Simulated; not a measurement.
CoSi2 (fluorite or antifluorite type, Fm-3m) is relaxed with PBE in a plane-wave PAW code. What lattice parameters of the conventional cell result?

a = 5.360 Å.

Is it a metal or does it have a gap at this level?

No gap at this level.

Measured, for comparison: a (Å) 5.365 [room temperature; as given in Ganesh Hegde, R. Chris Bowen, Applied Physics Letters (2014), arXiv:1405.1317] against 5.360. The calculation is for a static lattice.

Symmetry was held in the PBE relaxation. No spin polarisation was allowed.

Potentials: the later of the program's two PAW sets.
